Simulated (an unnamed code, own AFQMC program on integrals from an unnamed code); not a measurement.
**C₂+ (doublet): quantum Monte Carlo beside coupled cluster, cc-pVTZ**

Aim: compute C₂+ (doublet) with auxiliary-field quantum Monte Carlo on the same integrals as coupled cluster, and set the energies side by side.

Computed with the unnamed code, Gaussian basis, and an in-house AFQMC program on its integrals; all values are calculated. Level: cc-pVTZ, frozen cores.

To be run: PBE (unrestricted); r2SCAN (unrestricted); PBE0 (unrestricted); B3LYP (unrestricted); wB97M-V (unrestricted); B2PLYP (unrestricted); CCSDT(Q) on UHF; CCSD(T) on ROHF; CCSDT(Q) on ROHF; Phaseless AFQMC, CISD trial on ROHF.

7 further runs of the same task are left out: 4 for a known fault of the program, 3 that didn't finish.

### 1 What is computed

The geometry is a PBE0/def2-TZVP stationary point (not a proven minimum) of the parent state, kept for this charge and spin.

2 atoms, charge 1, spin multiplicity 2.

Atoms are counted from 1 here; the program's logs count them from 0.

Bond lengths: C1–C2 1.301 Å.

### 2 PBE (unrestricted)

File in.yaml:

```yaml
crystal:
  periodic: [false, false, false]
  atoms:
    - {symbol: C, position_ang: [0.000000, 0.000000, 0.000000]}
    - {symbol: C, position_ang: [0.000000, 0.000000, 1.301443]}
basis:
  gaussian: {orbitals: cc-pVTZ}
total_charge: 1
magnetization: {spin_polarized: true, initial_magnetization: 1}
hamiltonian: {xc: {name: PBE}}
output: {orbitals: {seedname: orbitals}}
```

On the command line:

```console
$ dft run in.yaml --threads 1 --pin off --events-out ev --progress --plain --max-ram 5632MiB --backend cpu
```

What it wrote:

```text
Functional definition: PBE
  name "PBE"
  cite "Perdew, Burke & Ernzerhof, Phys. Rev. Lett. 77, 3865 (1996) doi:10.1103/PhysRevLett.77.3865"
  parent pbe
  parameter kappa = 0.804
  parameter beta = 0.06672455060314922
  exchange = pbe_x(kappa = kappa, mu = beta*pi^2/3)
  correlation = pbe_c(beta = beta)
328 factors; their error is unknown
mean field evaluation 1: about -2048.0550 eV, gradient 2.4e1 eV
mean field evaluation 2: about -2046.3499 eV, gradient 2.1e1 eV
mean field evaluation 4: about -2050.8580 eV, gradient 1.6e0 eV
mean field evaluation 8: about -2050.8653 eV, gradient 2.2e-2 eV
mean field evaluation 16: about -2050.9896 eV, gradient 3.1e0 eV
mean field evaluation 32: about -2051.1581 eV, gradient 2.6e-2 eV
mean field evaluation 64: about -2050.7328 eV, gradient 5.4e0 eV
mean field evaluation 96: about -2050.8653 eV, gradient 9.7e-5 eV
mean field evaluation 128: about -2051.0933 eV, gradient 6.4e-1 eV
mean field -2051.36291013 eV, -75.3861964834 hartree, gradient 2.2e-5 eV, S^2 1.622596; 17 other end points of the search recorded, 0 dependent functions left out
reference -2051.36292933 eV, -75.3861971892 hartree; 6, 5 occupied and 54, 55 virtual orbitals, 328 factors
Total energy: -2051.36292933 eV, -75.3861971892 hartree
```

Wall time 3.4 s (1 thread of AMD EPYC 7R13 (Zen 3), shared host); peak memory 1.6 GiB.

From the report: ⟨S²⟩ of the determinant 1.623 (pure doublet: 0.75). The determinant is far from a pure spin state, so its energy mixes those of several spin states (harmless only where they are near-degenerate, as at dissociation).

### 3 r2SCAN (unrestricted)

Edit in.yaml of step 2 so:

```diff
@@ -9,3 +9,2 @@
 magnetization: {spin_polarized: true, initial_magnetization: 1}
-hamiltonian: {xc: {name: PBE}}
-output: {orbitals: {seedname: orbitals}}
+hamiltonian: {xc: {name: r2SCAN}}
```

Launched as before.

What it wrote:

```text
Functional definition: r2SCAN
  name "r2SCAN"
  cite "Furness, Kaplan, Ning, Perdew & Sun, J. Phys. Chem. Lett. 11, 8208 (2020) doi:10.1021/acs.jpclett.0c02405"
  cite "Furness, Kaplan, Ning, Perdew & Sun, J. Phys. Chem. Lett. 11, 9248 (2020) doi:10.1021/acs.jpclett.0c03077"
  parent r2scan
  parameter k0 = 0.174
  parameter k1 = 0.065
  parameter a1 = 4.9479
  exchange = r2scan_x(k0 = k0, k1 = k1, a1 = a1)
  correlation = r2scan_c
328 factors; their error is unknown
mean field evaluation 1: about -2049.8509 eV, gradient 2.1e1 eV
mean field evaluation 2: about -2048.4698 eV, gradient 1.8e1 eV
mean field evaluation 4: about -2051.9975 eV, gradient 1.8e0 eV
mean field evaluation 8: about -2052.0081 eV, gradient 1.8e-2 eV
mean field evaluation 16: about -2051.6473 eV, gradient 7.6e0 eV
mean field evaluation 32: about -2052.8373 eV, gradient 7.2e-2 eV
mean field evaluation 64: about -2052.6416 eV, gradient 1.5e-1 eV
mean field evaluation 96: about -2051.9514 eV, gradient 1.2e1 eV
mean field evaluation 128: about -2052.8730 eV, gradient 4.1e-1 eV
mean field -2052.90007571 eV, -75.4426862768 hartree, gradient 1.4e-5 eV, S^2 1.792035; 15 other end points of the search recorded, 0 dependent functions left out
reference -2052.90008247 eV, -75.4426865252 hartree; 6, 5 occupied and 54, 55 virtual orbitals, 328 factors
Total energy: -2052.90008247 eV, -75.4426865252 hartree
```

Wall time 7 s (1 thread of AMD EPYC 7R13 (Zen 3), shared host); peak memory 1.6 GiB.

From the report: ⟨S²⟩ of the determinant 1.792 (pure doublet: 0.75). The determinant is far from a pure spin state, so its energy mixes those of several spin states (harmless only where they are near-degenerate, as at dissociation).

### 4 PBE0 (unrestricted)

Edit in.yaml of step 3 so:

```diff
@@ -9,2 +9,3 @@
 magnetization: {spin_polarized: true, initial_magnetization: 1}
-hamiltonian: {xc: {name: r2SCAN}}
+hamiltonian: {xc: {name: PBE0}}
+output: {orbitals: {seedname: orbitals}}
```

The command is unchanged.

What it wrote:

```text
Functional definition: PBE0
  name "PBE0"
  cite "Adamo & Barone, J. Chem. Phys. 110, 6158 (1999) doi:10.1063/1.478522"
  cite "Perdew, Burke & Ernzerhof, Phys. Rev. Lett. 77, 3865 (1996) doi:10.1103/PhysRevLett.77.3865"
  parent pbe
  parameter a = 0.25
  parameter kappa = 0.804
  parameter beta = 0.06672455060314922
  exchange = (1 - a)*pbe_x(kappa = kappa, mu = beta*pi^2/3) + a*exact_x
  correlation = pbe_c(beta = beta)
346 factors; their error is unknown
mean field evaluation 1: about -2048.9145 eV, gradient 1.8e1 eV
mean field evaluation 2: about -2049.9701 eV, gradient 9.4e0 eV
mean field evaluation 4: about -2050.3904 eV, gradient 4.1e-2 eV
mean field evaluation 8: about -2050.3899 eV, gradient 1.1e-2 eV
mean field evaluation 16: about -2050.5859 eV, gradient 1.3e0 eV
mean field evaluation 32: about -2051.3410 eV, gradient 2.4e-5 eV
mean field evaluation 64: about -2049.3505 eV, gradient 1.0e1 eV
mean field -2051.34104054 eV, -75.3853927910 hartree, gradient 4.2e-6 eV, S^2 1.790262; 10 other end points of the search recorded, 0 dependent functions left out
reference -2051.34105508 eV, -75.3853933253 hartree; 6, 5 occupied and 54, 55 virtual orbitals, 346 factors
Total energy: -2051.34105508 eV, -75.3853933253 hartree
```

Run time: 2.6 s. Hardware: 1 thread of AMD EPYC 7R13 (Zen 3), shared host; peak memory 1.6 GiB.

From the report: ⟨S²⟩ of the determinant 1.790 (pure doublet: 0.75). The determinant is far from a pure spin state, so its energy mixes those of several spin states (harmless only where they are near-degenerate, as at dissociation).

### 5 B3LYP (unrestricted)

Edit in.yaml of step 4 so:

```diff
@@ -9,3 +9,2 @@
 magnetization: {spin_polarized: true, initial_magnetization: 1}
-hamiltonian: {xc: {name: PBE0}}
-output: {orbitals: {seedname: orbitals}}
+hamiltonian: {xc: {name: B3LYP}}
```

Launched as before.

What it wrote:

```text
Functional definition: B3LYP
  name "B3LYP"
  cite "Stephens, Devlin, Chabalowski & Frisch, J. Phys. Chem. 98, 11623 (1994) doi:10.1021/j100096a001"
  cite "Becke, Phys. Rev. A 38, 3098 (1988) doi:10.1103/PhysRevA.38.3098"
  cite "Lee, Yang & Parr, Phys. Rev. B 37, 785 (1988) doi:10.1103/PhysRevB.37.785"
  cite "Vosko, Wilk & Nusair, Can. J. Phys. 58, 1200 (1980) doi:10.1139/p80-159"
  parameter a0 = 0.2
  parameter ax = 0.72
  parameter ac = 0.81
  exchange = (1 - a0 - ax)*slater_x + ax*b88_x + a0*exact_x
  correlation = (1 - ac)*vwn_rpa_c + ac*lyp_c
328 factors; their error is unknown
mean field evaluation 1: about -2051.4015 eV, gradient 2.0e1 eV
mean field evaluation 2: about -2052.5616 eV, gradient 1.2e1 eV
mean field evaluation 4: about -2053.2249 eV, gradient 4.2e-2 eV
mean field evaluation 8: about -2053.2237 eV, gradient 1.2e-2 eV
mean field evaluation 16: about -2053.4012 eV, gradient 1.2e0 eV
mean field evaluation 32: about -2054.0479 eV, gradient 1.9e-5 eV
mean field evaluation 64: about -2052.3978 eV, gradient 9.3e0 eV
mean field -2054.04786872 eV, -75.4848668918 hartree, gradient 2.0e-6 eV, S^2 1.756844; 10 other end points of the search recorded, 0 dependent functions left out
reference -2054.04799939 eV, -75.4848716939 hartree; 6, 5 occupied and 54, 55 virtual orbitals, 328 factors
Total energy: -2054.04799939 eV, -75.4848716939 hartree
```

It took 2.6 s on 1 thread of AMD EPYC 7R13 (Zen 3), shared host; peak memory 1.6 GiB.

From the report: ⟨S²⟩ of the determinant 1.757 (pure doublet: 0.75). The determinant is far from a pure spin state, so its energy mixes those of several spin states (harmless only where they are near-degenerate, as at dissociation).

### 6 wB97M-V (unrestricted)

Edit in.yaml of step 5 so:

```diff
@@ -9,2 +9,3 @@
 magnetization: {spin_polarized: true, initial_magnetization: 1}
-hamiltonian: {xc: {name: B3LYP}}
+hamiltonian: {xc: {name: wB97M-V}}
+output: {orbitals: {seedname: orbitals}}
```

Same command.

What it wrote:

```text
Functional definition: wB97M-V
  name "wB97M-V"
  cite "Mardirossian & Head-Gordon, J. Chem. Phys. 144, 214110 (2016) doi:10.1063/1.4952647"
  cite "Becke, J. Chem. Phys. 107, 8554 (1997) doi:10.1063/1.475007"
  cite "Vydrov & Van Voorhis, J. Chem. Phys. 133, 244103 (2010) doi:10.1063/1.3521275"
  # Of w^i u^j: cxij and so on, Table III.
  parameter omega = 0.3/bohr
  parameter cx = 0.15
  parameter cx01 = 1.007
  parameter cx10 = 0.259
  parameter css00 = 0.443
  parameter css04 = -1.437
  parameter css10 = -4.535
  parameter css20 = -3.390
  parameter css43 = 4.278
  parameter cos00 = 1.000
  parameter cos10 = 1.358
  parameter cos20 = 2.924
  parameter cos21 = -8.812
  parameter cos60 = -1.390
  parameter cos61 = 9.142
  parameter b = 6.0
  parameter c = 0.01
  gx(w, u) = 1 - cx + cx01*u + cx10*w
  gss(w, u) = css00 + css04*u^4 + css10*w + css20*w^2 + css43*w^4*u^3
  gos(w, u) = cos00 + cos10*w + (cos20 + cos21*u)*w^2 + (cos60 + cos61*u)*w^6
  exchange = spin_sum(e_x_unif_sr(omega)*gx(b97_w, b97_u_x)) + cx*exact_x_sr(omega) + exact_x_lr(omega)
  correlation = spin_sum(e_c_pw_mod_same_spin*gss(b97_w, b97_u_same))
      + integral(e_c_pw_mod_opposite_spin*gos(b97_w_opposite, b97_u_opposite)) + vv10(b, c)
328 factors; their error is unknown
78 factors; integrals over basis functions are off by at most 2.6e-5 eV
mean field evaluation 1: about -2051.9009 eV, gradient 1.2e1 eV
mean field evaluation 2: about -2052.3974 eV, gradient 3.4e0 eV
mean field evaluation 4: about -2052.4482 eV, gradient 5.3e-2 eV
mean field evaluation 8: about -2052.4454 eV, gradient 2.5e-3 eV
mean field evaluation 16: about -2052.5827 eV, gradient 9.4e-1 eV
mean field evaluation 32: about -2053.1278 eV, gradient 1.0e-4 eV
mean field evaluation 64: about -2052.4454 eV, gradient 1.2e-3 eV
mean field -2053.12778274 eV, -75.4510543556 hartree, gradient 8.3e-6 eV, S^2 1.752214; 10 other end points of the search recorded, 0 dependent functions left out
reference -2053.12780667 eV, -75.4510552351 hartree; 6, 5 occupied and 54, 55 virtual orbitals, 328 factors
Total energy: -2053.12780667 eV, -75.4510552351 hartree
```

Wall time 8.5 s (1 thread of AMD EPYC 7R13 (Zen 3), shared host); peak memory 1.6 GiB.

From the report: ⟨S²⟩ of the determinant 1.752 (pure doublet: 0.75). The determinant is far from a pure spin state, so its energy mixes those of several spin states (harmless only where they are near-degenerate, as at dissociation).

### 7 B2PLYP (unrestricted)

Edit in.yaml of step 6 so:

```diff
@@ -9,3 +9,3 @@
 magnetization: {spin_polarized: true, initial_magnetization: 1}
-hamiltonian: {xc: {name: wB97M-V}}
-output: {orbitals: {seedname: orbitals}}
+hamiltonian: {xc: {name: B2PLYP}}
+correlation: {electrons: outside_noble_gas}
```

The command is unchanged.

What it wrote:

```text
Functional definition: B2PLYP
  name "B2PLYP"
  cite "Grimme, J. Chem. Phys. 124, 034108 (2006) doi:10.1063/1.2148954"
  cite "Becke, Phys. Rev. A 38, 3098 (1988) doi:10.1103/PhysRevA.38.3098"
  cite "Lee, Yang & Parr, Phys. Rev. B 37, 785 (1988) doi:10.1103/PhysRevB.37.785"
  parameter a = 0.53
  parameter c = 0.27
  exchange = (1 - a)*b88_x + a*exact_x
  correlation = (1 - c)*lyp_c + c*(mp2_os + mp2_ss)
359 factors; integrals over basis functions are off by at most 8.0e-4 eV
mean field evaluation 1: about -2048.2077 eV, gradient 1.3e1 eV
mean field evaluation 2: about -2048.2116 eV, gradient 1.3e1 eV
mean field evaluation 4: about -2048.9419 eV, gradient 3.7e-1 eV
mean field evaluation 8: about -2048.9424 eV, gradient 2.4e-3 eV
mean field evaluation 16: about -2049.2751 eV, gradient 2.1e0 eV
mean field evaluation 32: about -2050.3432 eV, gradient 2.3e-6 eV
mean field evaluation 64: about -2050.3432 eV, gradient 6.0e-5 eV
mean field evaluation 96: about -2050.5842 eV, gradient 4.3e-1 eV
mean field -2050.60085828 eV, -75.3581915946 hartree, gradient 9.6e-6 eV, S^2 1.910537; 10 other end points of the search recorded, 0 dependent functions left out
2 core orbitals not correlated: weight in the atoms' cores, before any rotation towards them, 1.000 or more for the frozen orbitals, at most 0.000 for the correlated occupied ones
reference -2050.60094041 eV, -75.3581946128 hartree; 4, 3 occupied and 54, 55 virtual orbitals, 359 factors
second order -5.62595275 eV of doubles, -0.00000000 eV of singles
Total energy: -2052.11994765 eV, -75.4140170993 hartree
```

It took 2.6 s on 1 thread of AMD EPYC 7R13 (Zen 3), shared host; peak memory 1.6 GiB.

From the report: ⟨S²⟩ of the determinant 1.911 (pure doublet: 0.75). The determinant is far from a pure spin state, so its energy mixes those of several spin states (harmless only where they are near-degenerate, as at dissociation).

### 8 CCSDT(Q) on UHF

Edit in.yaml of step 7 so:

```diff
@@ -9,3 +9,2 @@
 magnetization: {spin_polarized: true, initial_magnetization: 1}
-hamiltonian: {xc: {name: B2PLYP}}
-correlation: {electrons: outside_noble_gas}
+correlation: {method: ccsdt_q, electrons: outside_noble_gas}
```

On the command line:

```console
$ dft run in.yaml --threads 1 --pin off --events-out ev --progress --plain --max-ram 16896MiB --backend cuda --devices 0, --max-vram 18GiB
```

What it wrote:

```text
Functional definition: HF
  name "HF"
  cite "Fock, Z. Phys. 61, 126 (1930) doi:10.1007/BF01340294"
  parent pbe
  exchange = exact_x
  correlation = 0
709 factors; integrals over basis functions are off by at most 1.5e-7 eV
mean field evaluation 1: about -2040.5441 eV, gradient 7.7e0 eV
mean field evaluation 2: about -2040.5513 eV, gradient 7.7e0 eV
mean field evaluation 4: about -2040.7827 eV, gradient 4.4e-1 eV
mean field evaluation 8: about -2040.7841 eV, gradient 3.7e-3 eV
mean field evaluation 16: about -2040.7841 eV, gradient 2.3e-5 eV
mean field evaluation 32: about -2044.0465 eV, gradient 9.1e-6 eV
mean field evaluation 64: about -2040.5441 eV, gradient 7.7e0 eV
mean field evaluation 96: about -2043.2078 eV, gradient 2.0e-3 eV
mean field evaluation 128: about -2043.7054 eV, gradient 2.3e0 eV
mean field evaluation 160: about -2043.7698 eV, gradient 2.1e0 eV
mean field evaluation 192: about -2043.2241 eV, gradient 2.1e0 eV
mean field evaluation 224: about -2043.2070 eV, gradient 4.7e-2 eV
mean field evaluation 256: about -2044.0465 eV, gradient 9.1e-6 eV
mean field evaluation 288: about -2033.3812 eV, gradient 1.7e1 eV
mean field evaluation 320: about -2043.0203 eV, gradient 1.7e0 eV
mean field evaluation 352: about -2043.0156 eV, gradient 2.9e0 eV
mean field evaluation 384: about -2043.0824 eV, gradient 3.3e0 eV
mean field evaluation 416: about -2043.0836 eV, gradient 9.2e-1 eV
mean field evaluation 448: about -2042.5575 eV, gradient 3.0e0 eV
mean field evaluation 480: about -2041.8865 eV, gradient 5.1e-2 eV
mean field evaluation 512: about -2043.1672 eV, gradient 5.3e-1 eV
mean field evaluation 544: about -2043.1302 eV, gradient 3.1e-1 eV
mean field evaluation 576: about -2043.1603 eV, gradient 5.3e-4 eV
mean field evaluation 608: about -2041.8867 eV, gradient 1.1e-3 eV
mean field evaluation 640: about -2036.4988 eV, gradient 1.0e1 eV
mean field evaluation 672: about -2042.4751 eV, gradient 2.2e-1 eV
mean field evaluation 704: about -2042.4798 eV, gradient 2.4e-1 eV
mean field evaluation 736: about -2042.4843 eV, gradient 2.2e-1 eV
mean field evaluation 768: about -2043.2071 eV, gradient 5.8e-3 eV
mean field evaluation 800: about -2041.6506 eV, gradient 3.5e-1 eV
mean field evaluation 832: about -2041.9509 eV, gradient 1.4e-3 eV
mean field evaluation 864: about -2039.5979 eV, gradient 2.1e-1 eV
mean field evaluation 896: about -2038.2998 eV, gradient 8.3e-4 eV
mean field evaluation 928: about -2043.2074 eV, gradient 1.9e-1 eV
mean field evaluation 960: about -2041.7215 eV, gradient 1.9e-3 eV
mean field evaluation 992: about -2041.9505 eV, gradient 2.2e-1 eV
mean field evaluation 1024: about -2039.5984 eV, gradient 5.4e-4 eV
mean field evaluation 1056: about -2038.3285 eV, gradient 1.5e0 eV
mean field evaluation 1088: about -2043.0263 eV, gradient 1.2e0 eV
mean field evaluation 1120: about -2041.6517 eV, gradient 6.7e-3 eV
mean field evaluation 1152: about -2040.7728 eV, gradient 9.7e-1 eV
mean field evaluation 1184: about -2043.2071 eV, gradient 6.8e-3 eV
mean field evaluation 1216: about -2041.9507 eV, gradient 1.2e-1 eV
mean field evaluation 1248: about -2041.9509 eV, gradient 1.3e-4 eV
mean field evaluation 1280: about -2041.6517 eV, gradient 4.6e-2 eV
mean field evaluation 1312: about -2040.7841 eV, gradient 6.4e-3 eV
mean field evaluation 1344: about -2042.9740 eV, gradient 2.5e0 eV
mean field evaluation 1376: about -2041.8862 eV, gradient 9.9e-2 eV
mean field -2044.04651421 eV, -75.1173238926 hartree, gradient 9.1e-6 eV, S^2 2.135147; 29 other end points of the search recorded, 0 dependent functions left out
determinant -2044.04651421 eV, -75.1173238926 hartree, with singles and doubles -2049.05479379 eV, -75.3013747724 hartree
determinant -2043.90556076 eV, -75.1121439491 hartree, with singles and doubles -2049.19745318 eV, -75.3066174084 hartree
determinant -2043.20708986 eV, -75.0864756167 hartree, with singles and doubles -2049.06154555 eV, -75.3016228952 hartree
determinant -2043.16034012 eV, -75.0847575956 hartree, with singles and doubles -2048.92103721 eV, -75.2964593088 hartree
determinant -2043.14210388 eV, -75.0840874261 hartree, with singles and doubles -2048.99994804 eV, -75.2993592283 hartree
determinant -2043.04131899 eV, -75.0803836498 hartree, with singles and doubles -2049.08481119 eV, -75.3024778918 hartree
determinant -2042.46639383 eV, -75.0592555399 hartree, with singles and doubles -2047.31427479 eV, -75.2374118790 hartree
determinant -2041.96793252 eV, -75.0409374244 hartree, with singles and doubles -2047.96473195 eV, -75.2613157386 hartree
determinant -2041.95094120 eV, -75.0403130051 hartree, with singles and doubles -2048.00699169 eV, -75.2628687557 hartree
determinant -2041.88665923 eV, -75.0379506864 hartree, with singles and doubles -2048.15237338 eV, -75.2682114340 hartree
determinant -2041.72152073 eV, -75.0318819583 hartree, with singles and doubles -2048.27462221 eV, -75.2727039957 hartree
determinant -2041.65168669 eV, -75.0293156047 hartree, with singles and doubles -2047.43592141 eV, -75.2418823100 hartree
determinant -2044.04651421 eV, -75.1173238926 hartree, with singles and doubles -2049.17895932 eV, -75.3059377718 hartree
determinant -2043.90556076 eV, -75.1121439491 hartree, with singles and doubles -2049.30050023 eV, -75.3104043176 hartree
determinant -2043.20708986 eV, -75.0864756167 hartree, with singles and doubles -2048.99286965 eV, -75.2990991025 hartree
determinant -2043.16034012 eV, -75.0847575956 hartree, with singles and doubles -2048.97570048 eV, -75.2984681471 hartree
determinant -2043.14210388 eV, -75.0840874261 hartree, with singles and doubles -2048.98895772 eV, -75.2989553417 hartree
determinant -2043.04131899 eV, -75.0803836498 hartree, with singles and doubles -2049.00635103 eV, -75.2995945339 hartree
2 core orbitals not correlated: weight in the atoms' cores, before any rotation towards them, 1.000 or more for the frozen orbitals, at most 0.000 for the correlated occupied ones
[... 1 line left out ...]
second order -3.92254275 eV of doubles, -0.00000000 eV of singles
[... 351 lines left out ...]
the amplitudes didn't converge, or were refused; trying again from the screening CCSD amplitudes
[... 332 lines left out ...]
Error: not converged in 300 cycles: update norm 3.203e-2, energy change 1.529e-1 eV, smallest ratio of the change in the update to the step in singles and doubles: 2.1e-6
```

Wall time 36 s (1 × NVIDIA H100 80GB HBM3 with 1 thread of AMD EPYC 7R13 (Zen 3), shared host); peak host memory 1.6 GiB.

The run did not converge; it gives no energy for the table.

(Continued in part 2 of 2.)
